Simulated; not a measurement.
# CHNa (singlet): B2PLYP, PBE-QIDH, RKS PBE0 over a scan of the angle Na2–C1–H3, cc-pVDZ

Aim: run CHNa (singlet) with these functionals over a scan of the angle Na2–C1–H3, and hold them against the top wave-function level at the same points.

Method: cc-pVDZ, all electrons in the functionals, frozen cores in the correlation of double hybrids and RPA; program: unnamed code, Gaussian basis.

To be run: B2PLYP, PBE-QIDH, RKS PBE0, at 73.1°; 84.8°; 103.6°; 110.8°; 122.3°; 136.7°; 154.5°; 180.0°.

33 further runs of the same task are left out: 16 for a known fault of the program, 13 that didn't finish, 4 set aside as unsound or not needed. Runs told in other sessions of the task aren't counted.

### Step 1. The system

The geometry derives from a PBE0/def2-TZVP stationary point (not a proven minimum). One angle is set to the value named; bond lengths are kept.

3 atoms, charge 0, spin multiplicity 1.

Atoms are counted from 1 here; the program's logs count them from 0.

Bond lengths: C1–Na2 2.359 Å, C1–H3 1.119 Å. Angles: Na2–C1–H3 110.8°.

No dispersion term is added.

The geometry shown and the zero of energy belong to the point 110.8°. The yardstick, RCCSDTQ, and other wave-function levels (R restricted, U unrestricted, valence and pair active spaces) come from earlier runs.

### Step 2. B2PLYP, 73.1°

in.yaml

```yaml
crystal:
  periodic: [false, false, false]
  atoms:
    - {symbol: C, position_ang: [0.000000, -0.628053, 1.379377]}
    - {symbol: Na, position_ang: [0.000000, 0.306909, -0.786622]}
    - {symbol: H, position_ang: [0.000000, 0.483753, 1.505021]}
basis:
  gaussian: {orbitals: cc-pVDZ}
magnetization: {spin_polarized: true, initial_magnetization: 0}
hamiltonian: {xc: {name: B2PLYP}}
correlation: {electrons: outside_noble_gas}
```

Command:

```
$ dft run in.yaml --threads 1 --pin off --events-out ev --progress --plain --max-ram 2393MiB
```

The log of the run (excerpt; [...] marks lines left out):

```text
Functional definition: B2PLYP
  name "B2PLYP"
  cite "Grimme, J. Chem. Phys. 124, 034108 (2006) doi:10.1063/1.2148954"
  cite "Becke, Phys. Rev. A 38, 3098 (1988) doi:10.1103/PhysRevA.38.3098"
  cite "Lee, Yang & Parr, Phys. Rev. B 37, 785 (1988) doi:10.1103/PhysRevB.37.785"
[...]
344 factors; integrals over basis functions are off by at most 9.8e-4 eV
[...]
mean field -5458.85705723 eV, -200.6092967071 hartree, gradient 8.2e-6 eV, S^2 0.946120; 11 other end points of the search recorded, 0 dependent functions left out
6 core orbitals not correlated: weight in the atoms' cores, before any rotation towards them, 1.000 or more for the frozen orbitals, at most 0.000 for the correlated occupied ones
reference -5458.85720896 eV, -200.6093022829 hartree; 3, 3 occupied and 28, 28 virtual orbitals, 344 factors
second order -3.64473902 eV of doubles, -0.00000000 eV of singles
Total energy: -5459.84128849 eV, -200.6454665388 hartree
```

It took 9 s on 1 thread of Intel Xeon at 2.60GHz, shared host.

From the report: ⟨S²⟩ of the determinant 0.946 (pure singlet: 0.00). The determinant of B2PLYP (⟨S²⟩ 0.95) is far from a pure spin state, so its energy mixes those of several spin states; that is harmless only where they are near-degenerate.

### Step 3. B2PLYP, 84.8°

in.yaml

```yaml
crystal:
  periodic: [false, false, false]
  atoms:
    - {symbol: C, position_ang: [0.000000, -0.483473, 1.429863]}
    - {symbol: Na, position_ang: [0.000000, 0.225851, -0.820151]}
    - {symbol: H, position_ang: [0.000000, 0.609737, 1.668173]}
basis:
  gaussian: {orbitals: cc-pVDZ}
magnetization: {spin_polarized: true, initial_magnetization: 0}
hamiltonian: {xc: {name: B2PLYP}}
correlation: {electrons: outside_noble_gas}
```

Same command.

The log of the run (excerpt; [...] marks lines left out):

```text
Functional definition: B2PLYP
  name "B2PLYP"
  cite "Grimme, J. Chem. Phys. 124, 034108 (2006) doi:10.1063/1.2148954"
  cite "Becke, Phys. Rev. A 38, 3098 (1988) doi:10.1103/PhysRevA.38.3098"
  cite "Lee, Yang & Parr, Phys. Rev. B 37, 785 (1988) doi:10.1103/PhysRevB.37.785"
[...]
344 factors; integrals over basis functions are off by at most 9.6e-4 eV
[...]
mean field -5458.97452514 eV, -200.6136135732 hartree, gradient 6.3e-6 eV, S^2 0.939973; 9 other end points of the search recorded, 0 dependent functions left out
6 core orbitals not correlated: weight in the atoms' cores, before any rotation towards them, 1.000 or more for the frozen orbitals, at most 0.000 for the correlated occupied ones
reference -5458.97468015 eV, -200.6136192697 hartree; 3, 3 occupied and 28, 28 virtual orbitals, 344 factors
second order -3.62631642 eV of doubles, -0.00000000 eV of singles
Total energy: -5459.95378559 eV, -200.6496007307 hartree
```

It took 7 s on 1 thread of Intel Xeon at 2.60GHz, shared host.

From the report: ⟨S²⟩ of the determinant 0.940 (pure singlet: 0.00). The determinant of B2PLYP (⟨S²⟩ 0.94) is far from a pure spin state, so its energy mixes those of several spin states; that is harmless only where they are near-degenerate.

### Step 4. B2PLYP, 103.6°

in.yaml

```yaml
crystal:
  periodic: [false, false, false]
  atoms:
    - {symbol: C, position_ang: [0.000000, -0.241268, 1.479631]}
    - {symbol: Na, position_ang: [0.000000, 0.091046, -0.856021]}
    - {symbol: H, position_ang: [0.000000, 0.798340, 1.893291]}
basis:
  gaussian: {orbitals: cc-pVDZ}
magnetization: {spin_polarized: true, initial_magnetization: 0}
hamiltonian: {xc: {name: B2PLYP}}
correlation: {electrons: outside_noble_gas}
```

The command is unchanged.

The log of the run (excerpt; [...] marks lines left out):

```text
Functional definition: B2PLYP
  name "B2PLYP"
  cite "Grimme, J. Chem. Phys. 124, 034108 (2006) doi:10.1063/1.2148954"
  cite "Becke, Phys. Rev. A 38, 3098 (1988) doi:10.1103/PhysRevA.38.3098"
  cite "Lee, Yang & Parr, Phys. Rev. B 37, 785 (1988) doi:10.1103/PhysRevB.37.785"
[...]
344 factors; integrals over basis functions are off by at most 8.8e-4 eV
[...]
mean field -5459.12717472 eV, -200.6192233417 hartree, gradient 2.7e-6 eV, S^2 0.953471; 10 other end points of the search recorded, 0 dependent functions left out
6 core orbitals not correlated: weight in the atoms' cores, before any rotation towards them, 1.000 or more for the frozen orbitals, at most 0.000 for the correlated occupied ones
reference -5459.12732735 eV, -200.6192289508 hartree; 3, 3 occupied and 28, 28 virtual orbitals, 344 factors
second order -3.57881365 eV of doubles, -0.00000000 eV of singles
Total energy: -5460.09360704 eV, -200.6547390742 hartree
```

It took 7.5 s on 1 thread of Intel Xeon at 2.60GHz, shared host.

From the report: ⟨S²⟩ of the determinant 0.953 (pure singlet: 0.00). The determinant of B2PLYP (⟨S²⟩ 0.95) is far from a pure spin state, so its energy mixes those of several spin states; that is harmless only where they are near-degenerate.

### Step 5. B2PLYP, 110.8°

in.yaml

```yaml
crystal:
  periodic: [false, false, false]
  atoms:
    - {symbol: C, position_ang: [0.000000, -0.146143, 1.488223]}
    - {symbol: Na, position_ang: [0.000000, 0.038411, -0.863721]}
    - {symbol: H, position_ang: [0.000000, 0.865348, 1.966537]}
basis:
  gaussian: {orbitals: cc-pVDZ}
magnetization: {spin_polarized: true, initial_magnetization: 0}
hamiltonian: {xc: {name: B2PLYP}}
correlation: {electrons: outside_noble_gas}
```

Same command.

The log of the run (excerpt; [...] marks lines left out):

```text
Functional definition: B2PLYP
  name "B2PLYP"
  cite "Grimme, J. Chem. Phys. 124, 034108 (2006) doi:10.1063/1.2148954"
  cite "Becke, Phys. Rev. A 38, 3098 (1988) doi:10.1103/PhysRevA.38.3098"
  cite "Lee, Yang & Parr, Phys. Rev. B 37, 785 (1988) doi:10.1103/PhysRevB.37.785"
[...]
344 factors; integrals over basis functions are off by at most 8.4e-4 eV
[...]
mean field -5459.17425576 eV, -200.6209535381 hartree, gradient 7.7e-6 eV, S^2 0.963029; 10 other end points of the search recorded, 0 dependent functions left out
6 core orbitals not correlated: weight in the atoms' cores, before any rotation towards them, 1.000 or more for the frozen orbitals, at most 0.000 for the correlated occupied ones
reference -5459.17440732 eV, -200.6209591075 hartree; 3, 3 occupied and 28, 28 virtual orbitals, 344 factors
second order -3.55896626 eV of doubles, -0.00000000 eV of singles
Total energy: -5460.13532820 eV, -200.6562722989 hartree
```

Run time: 8 s. Hardware: 1 thread of Intel Xeon at 2.60GHz, shared host.

From the report: ⟨S²⟩ of the determinant 0.963 (pure singlet: 0.00). The determinant of B2PLYP (⟨S²⟩ 0.96) is far from a pure spin state, so its energy mixes those of several spin states; that is harmless only where they are near-degenerate.

### Step 6. B2PLYP, 122.3°

in.yaml

```yaml
crystal:
  periodic: [false, false, false]
  atoms:
    - {symbol: C, position_ang: [0.000000, 0.006088, 1.489715]}
    - {symbol: Na, position_ang: [0.000000, -0.045475, -0.868895]}
    - {symbol: H, position_ang: [0.000000, 0.964678, 2.066779]}
basis:
  gaussian: {orbitals: cc-pVDZ}
magnetization: {spin_polarized: true, initial_magnetization: 0}
hamiltonian: {xc: {name: B2PLYP}}
correlation: {electrons: outside_noble_gas}
```

Same command.

The log of the run (excerpt; [...] marks lines left out):

```text
Functional definition: B2PLYP
  name "B2PLYP"
  cite "Grimme, J. Chem. Phys. 124, 034108 (2006) doi:10.1063/1.2148954"
  cite "Becke, Phys. Rev. A 38, 3098 (1988) doi:10.1103/PhysRevA.38.3098"
  cite "Lee, Yang & Parr, Phys. Rev. B 37, 785 (1988) doi:10.1103/PhysRevB.37.785"
[...]
344 factors; integrals over basis functions are off by at most 7.7e-4 eV
[...]
mean field -5459.23475862 eV, -200.6231769771 hartree, gradient 2.9e-6 eV, S^2 0.978726; 11 other end points of the search recorded, 0 dependent functions left out
6 core orbitals not correlated: weight in the atoms' cores, before any rotation towards them, 1.000 or more for the frozen orbitals, at most 0.000 for the correlated occupied ones
reference -5459.23490846 eV, -200.6231824834 hartree; 3, 3 occupied and 28, 28 virtual orbitals, 344 factors
second order -3.52927324 eV of doubles, -0.00000000 eV of singles
Total energy: -5460.18781223 eV, -200.6582010513 hartree
```

It took 8.5 s on 1 thread of Intel Xeon at 2.60GHz, shared host.

From the report: ⟨S²⟩ of the determinant 0.979 (pure singlet: 0.00). The determinant of B2PLYP (⟨S²⟩ 0.98) is far from a pure spin state, so its energy mixes those of several spin states; that is harmless only where they are near-degenerate.

From 110.8°: -1.2 kcal/mol.

### Step 7. B2PLYP, 136.7°

in.yaml

```yaml
crystal:
  periodic: [false, false, false]
  atoms:
    - {symbol: C, position_ang: [0.000000, 0.196800, 1.470479]}
    - {symbol: Na, position_ang: [0.000000, -0.149969, -0.863070]}
    - {symbol: H, position_ang: [0.000000, 1.075506, 2.163136]}
basis:
  gaussian: {orbitals: cc-pVDZ}
magnetization: {spin_polarized: true, initial_magnetization: 0}
hamiltonian: {xc: {name: B2PLYP}}
correlation: {electrons: outside_noble_gas}
```

Same command.

The log of the run (excerpt; [...] marks lines left out):

```text
Functional definition: B2PLYP
  name "B2PLYP"
  cite "Grimme, J. Chem. Phys. 124, 034108 (2006) doi:10.1063/1.2148954"
  cite "Becke, Phys. Rev. A 38, 3098 (1988) doi:10.1103/PhysRevA.38.3098"
  cite "Lee, Yang & Parr, Phys. Rev. B 37, 785 (1988) doi:10.1103/PhysRevB.37.785"
[...]
344 factors; integrals over basis functions are off by at most 7.4e-4 eV
[...]
mean field -5459.28642611 eV, -200.6250757222 hartree, gradient 1.4e-6 eV, S^2 0.994472; 12 other end points of the search recorded, 0 dependent functions left out
6 core orbitals not correlated: weight in the atoms' cores, before any rotation towards them, 1.000 or more for the frozen orbitals, at most 0.000 for the correlated occupied ones
reference -5459.28657380 eV, -200.6250811499 hartree; 3, 3 occupied and 28, 28 virtual orbitals, 344 factors
second order -3.49804813 eV of doubles, -0.00000000 eV of singles
Total energy: -5460.23104680 eV, -200.6597898923 hartree
```

Wall time 10 s (1 thread of Intel Xeon at 2.60GHz, shared host).

From the report: ⟨S²⟩ of the determinant 0.994 (pure singlet: 0.00). The determinant of B2PLYP (⟨S²⟩ 0.99) is far from a pure spin state, so its energy mixes those of several spin states; that is harmless only where they are near-degenerate.

From 110.8°: -2.2 kcal/mol.

### Step 8. B2PLYP, 154.5°

in.yaml

```yaml
crystal:
  periodic: [false, false, false]
  atoms:
    - {symbol: C, position_ang: [0.000000, -0.019116, 0.477181]}
    - {symbol: Na, position_ang: [0.000000, -0.722734, -1.774624]}
    - {symbol: H, position_ang: [0.000000, 0.741849, 1.297443]}
basis:
  gaussian: {orbitals: cc-pVDZ}
magnetization: {spin_polarized: true, initial_magnetization: 0}
hamiltonian: {xc: {name: B2PLYP}}
correlation: {electrons: outside_noble_gas}
```

Launched as before.

The log of the run (excerpt; [...] marks lines left out):

```text
Functional definition: B2PLYP
  name "B2PLYP"
  cite "Grimme, J. Chem. Phys. 124, 034108 (2006) doi:10.1063/1.2148954"
  cite "Becke, Phys. Rev. A 38, 3098 (1988) doi:10.1103/PhysRevA.38.3098"
  cite "Lee, Yang & Parr, Phys. Rev. B 37, 785 (1988) doi:10.1103/PhysRevB.37.785"
[...]
344 factors; integrals over basis functions are off by at most 7.7e-4 eV
[...]
mean field -5459.31887626 eV, -200.6262682432 hartree, gradient 6.5e-9 eV, S^2 1.003870; 11 other end points of the search recorded, 0 dependent functions left out
6 core orbitals not correlated: weight in the atoms' cores, before any rotation towards them, 1.000 or more for the frozen orbitals, at most 0.000 for the correlated occupied ones
reference -5459.31902173 eV, -200.6262735894 hartree; 3, 3 occupied and 28, 28 virtual orbitals, 344 factors
second order -3.46996426 eV of doubles, -0.00000000 eV of singles
Total energy: -5460.25591208 eV, -200.6607036747 hartree
```

Run time: 13 s. Hardware: 1 thread of Intel Xeon at 2.60GHz, shared host.

From the report: ⟨S²⟩ of the determinant 1.004 (pure singlet: 0.00). The determinant of B2PLYP (⟨S²⟩ 1.00) is far from a pure spin state, so its energy mixes those of several spin states; that is harmless only where they are near-degenerate.

From 110.8°: -2.8 kcal/mol.

### Step 9. B2PLYP, 180.0°

in.yaml

```yaml
crystal:
  periodic: [false, false, false]
  atoms:
    - {symbol: C, position_ang: [0.000000, 0.000000, -0.413430]}
    - {symbol: Na, position_ang: [0.000000, 0.000000, 1.945743]}
    - {symbol: H, position_ang: [0.000000, 0.000000, -1.532313]}
basis:
  gaussian: {orbitals: cc-pVDZ}
magnetization: {spin_polarized: true, initial_magnetization: 0}
hamiltonian: {xc: {name: B2PLYP}}
correlation: {electrons: outside_noble_gas}
```

Same command.

The log of the run (excerpt; [...] marks lines left out):

```text
Functional definition: B2PLYP
  name "B2PLYP"
  cite "Grimme, J. Chem. Phys. 124, 034108 (2006) doi:10.1063/1.2148954"
  cite "Becke, Phys. Rev. A 38, 3098 (1988) doi:10.1103/PhysRevA.38.3098"
  cite "Lee, Yang & Parr, Phys. Rev. B 37, 785 (1988) doi:10.1103/PhysRevB.37.785"
[...]
344 factors; integrals over basis functions are off by at most 9.8e-4 eV
[...]
mean field -5459.32958465 eV, -200.6266617696 hartree, gradient 2.2e-6 eV, S^2 1.005067; 5 other end points of the search recorded, 0 dependent functions left out
6 core orbitals not correlated: weight in the atoms' cores, before any rotation towards them, 1.000 or more for the frozen orbitals, at most 0.000 for the correlated occupied ones
reference -5459.32972907 eV, -200.6266670768 hartree; 3, 3 occupied and 28, 28 virtual orbitals, 344 factors
second order -3.45262508 eV of doubles, -0.00000000 eV of singles
Total energy: -5460.26193784 eV, -200.6609251173 hartree
```

Run time: 3.8 s. Hardware: 1 thread of Intel Xeon at 2.60GHz, shared host.

From the report: ⟨S²⟩ of the determinant 1.005 (pure singlet: 0.00). The determinant of B2PLYP (⟨S²⟩ 1.01) is far from a pure spin state, so its energy mixes those of several spin states; that is harmless only where they are near-degenerate.

From 110.8°: -2.9 kcal/mol.

### Step 10. PBE-QIDH, 73.1°

in.yaml

```yaml
crystal:
  periodic: [false, false, false]
  atoms:
    - {symbol: C, position_ang: [0.000000, -0.628053, 1.379377]}
    - {symbol: Na, position_ang: [0.000000, 0.306909, -0.786622]}
    - {symbol: H, position_ang: [0.000000, 0.483753, 1.505021]}
basis:
  gaussian: {orbitals: cc-pVDZ}
magnetization: {spin_polarized: true, initial_magnetization: 0}
hamiltonian: {xc: {name: PBE-QIDH}}
correlation: {electrons: outside_noble_gas}
```

Launched as before.

The log of the run (excerpt; [...] marks lines left out):

```text
Functional definition: PBE-QIDH
  name "PBE-QIDH"
  cite "Brémond, Sancho-García, Pérez-Jiménez & Adamo, J. Chem. Phys. 141, 031101 (2014) doi:10.1063/1.4890314"
  cite "Perdew, Burke & Ernzerhof, Phys. Rev. Lett. 77, 3865 (1996) doi:10.1103/PhysRevLett.77.3865"
[...]
344 factors; integrals over basis functions are off by at most 9.8e-4 eV
[...]
mean field -5455.92002070 eV, -200.5013626054 hartree, gradient 2.1e-6 eV, S^2 0.972678; 8 other end points of the search recorded, 0 dependent functions left out
6 core orbitals not correlated: weight in the atoms' cores, before any rotation towards them, 1.000 or more for the frozen orbitals, at most 0.000 for the correlated occupied ones
reference -5455.92004507 eV, -200.5013635007 hartree; 3, 3 occupied and 28, 28 virtual orbitals, 344 factors
second order -3.23972036 eV of doubles, -0.00000000 eV of singles
Total energy: -5456.99995185 eV, -200.5410493432 hartree
```

Run time: 6 s. Hardware: 1 thread of Intel Xeon at 2.60GHz, shared host.

From the report: ⟨S²⟩ of the determinant 0.973 (pure singlet: 0.00). The determinant of PBE-QIDH (⟨S²⟩ 0.97) is far from a pure spin state, so its energy mixes those of several spin states; that is harmless only where they are near-degenerate.

### Step 11. PBE-QIDH, 84.8°

in.yaml

```yaml
crystal:
  periodic: [false, false, false]
  atoms:
    - {symbol: C, position_ang: [0.000000, -0.483473, 1.429863]}
    - {symbol: Na, position_ang: [0.000000, 0.225851, -0.820151]}
    - {symbol: H, position_ang: [0.000000, 0.609737, 1.668173]}
basis:
  gaussian: {orbitals: cc-pVDZ}
magnetization: {spin_polarized: true, initial_magnetization: 0}
hamiltonian: {xc: {name: PBE-QIDH}}
correlation: {electrons: outside_noble_gas}
```

The command is unchanged.

The log of the run (excerpt; [...] marks lines left out):

```text
Functional definition: PBE-QIDH
  name "PBE-QIDH"
  cite "Brémond, Sancho-García, Pérez-Jiménez & Adamo, J. Chem. Phys. 141, 031101 (2014) doi:10.1063/1.4890314"
  cite "Perdew, Burke & Ernzerhof, Phys. Rev. Lett. 77, 3865 (1996) doi:10.1103/PhysRevLett.77.3865"
[...]
344 factors; integrals over basis functions are off by at most 9.6e-4 eV
[...]
mean field -5456.03722614 eV, -200.5056698259 hartree, gradient 2.8e-6 eV, S^2 0.968128; 9 other end points of the search recorded, 0 dependent functions left out
6 core orbitals not correlated: weight in the atoms' cores, before any rotation towards them, 1.000 or more for the frozen orbitals, at most 0.000 for the correlated occupied ones
reference -5456.03725067 eV, -200.5056707272 hartree; 3, 3 occupied and 28, 28 virtual orbitals, 344 factors
second order -3.22719528 eV of doubles, -0.00000000 eV of singles
Total energy: -5457.11298243 eV, -200.5452031402 hartree
```

It took 6.5 s on 1 thread of Intel Xeon at 2.60GHz, shared host.

From the report: ⟨S²⟩ of the determinant 0.968 (pure singlet: 0.00). The determinant of PBE-QIDH (⟨S²⟩ 0.97) is far from a pure spin state, so its energy mixes those of several spin states; that is harmless only where they are near-degenerate.

### Step 12. PBE-QIDH, 103.6°

in.yaml

```yaml
crystal:
  periodic: [false, false, false]
  atoms:
    - {symbol: C, position_ang: [0.000000, -0.241268, 1.479631]}
    - {symbol: Na, position_ang: [0.000000, 0.091046, -0.856021]}
    - {symbol: H, position_ang: [0.000000, 0.798340, 1.893291]}
basis:
  gaussian: {orbitals: cc-pVDZ}
magnetization: {spin_polarized: true, initial_magnetization: 0}
hamiltonian: {xc: {name: PBE-QIDH}}
correlation: {electrons: outside_noble_gas}
```

Launched as before.

The log of the run (excerpt; [...] marks lines left out):

```text
Functional definition: PBE-QIDH
  name "PBE-QIDH"
  cite "Brémond, Sancho-García, Pérez-Jiménez & Adamo, J. Chem. Phys. 141, 031101 (2014) doi:10.1063/1.4890314"
  cite "Perdew, Burke & Ernzerhof, Phys. Rev. Lett. 77, 3865 (1996) doi:10.1103/PhysRevLett.77.3865"
[...]
344 factors; integrals over basis functions are off by at most 8.8e-4 eV
[...]
mean field -5456.19639553 eV, -200.5115191930 hartree, gradient 2.5e-6 eV, S^2 0.975876; 9 other end points of the search recorded, 0 dependent functions left out
6 core orbitals not correlated: weight in the atoms' cores, before any rotation towards them, 1.000 or more for the frozen orbitals, at most 0.000 for the correlated occupied ones
reference -5456.19641864 eV, -200.5115200424 hartree; 3, 3 occupied and 28, 28 virtual orbitals, 344 factors
second order -3.19612437 eV of doubles, -0.00000000 eV of singles
Total energy: -5457.26179343 eV, -200.5506718438 hartree
```

Wall time 6 s (1 thread of Intel Xeon at 2.60GHz, shared host).

From the report: ⟨S²⟩ of the determinant 0.976 (pure singlet: 0.00). The determinant of PBE-QIDH (⟨S²⟩ 0.98) is far from a pure spin state, so its energy mixes those of several spin states; that is harmless only where they are near-degenerate.

### Step 13. PBE-QIDH, 110.8°

in.yaml

```yaml
crystal:
  periodic: [false, false, false]
  atoms:
    - {symbol: C, position_ang: [0.000000, -0.146143, 1.488223]}
    - {symbol: Na, position_ang: [0.000000, 0.038411, -0.863721]}
    - {symbol: H, position_ang: [0.000000, 0.865348, 1.966537]}
basis:
  gaussian: {orbitals: cc-pVDZ}
magnetization: {spin_polarized: true, initial_magnetization: 0}
hamiltonian: {xc: {name: PBE-QIDH}}
correlation: {electrons: outside_noble_gas}
```

Launched as before.

The log of the run (excerpt; [...] marks lines left out):

```text
Functional definition: PBE-QIDH
  name "PBE-QIDH"
  cite "Brémond, Sancho-García, Pérez-Jiménez & Adamo, J. Chem. Phys. 141, 031101 (2014) doi:10.1063/1.4890314"
  cite "Perdew, Burke & Ernzerhof, Phys. Rev. Lett. 77, 3865 (1996) doi:10.1103/PhysRevLett.77.3865"
[...]
344 factors; integrals over basis functions are off by at most 8.4e-4 eV
[...]
mean field -5456.24796612 eV, -200.5134143773 hartree, gradient 1.7e-6 eV, S^2 0.981884; 8 other end points of the search recorded, 0 dependent functions left out
6 core orbitals not correlated: weight in the atoms' cores, before any rotation towards them, 1.000 or more for the frozen orbitals, at most 0.000 for the correlated occupied ones
reference -5456.24798875 eV, -200.5134152088 hartree; 3, 3 occupied and 28, 28 virtual orbitals, 344 factors
second order -3.18304114 eV of doubles, -0.00000000 eV of singles
Total energy: -5457.30900246 eV, -200.5524067436 hartree
```

Run time: 6 s. Hardware: 1 thread of Intel Xeon at 2.60GHz, shared host.

From the report: ⟨S²⟩ of the determinant 0.982 (pure singlet: 0.00). The determinant of PBE-QIDH (⟨S²⟩ 0.98) is far from a pure spin state, so its energy mixes those of several spin states; that is harmless only where they are near-degenerate.

[end of part 1 of 2]
